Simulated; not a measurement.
In LDA in a plane-wave PAW code, Cd in the hcp (Mg type) structure (P6_3/mmc) relaxes to a = 2.921 Å, c = 5.390 Å. Cd has 12 nearest neighbours from 2.92 Å (anticuboctahedral).

Electronic character: metallic (no gap).

Measured, for comparison: V (Å³/atom) 21.01 [static lattice; 0 K; as given in K. Lejaeghere, V. Van Speybroeck, G. Van Oost et al., Critical reviews in solid state and materials sciences (2013), arXiv:1204.2733] against 19.92. The calculation is for a static lattice.

The cell was relaxed with LDA under the symmetry of its start. Axis ratios of metals converge slowly with the k-mesh, so a and c are less sure than the volume. Scalar-relativistic: spin–orbit coupling is off unless named, which matters more the heavier the elements.

Potentials: the earlier of the program's two PAW sets. The files were generated under PBE; for other functionals the program regenerates the frozen cores, and for LDA and PBEsol the local potential too.
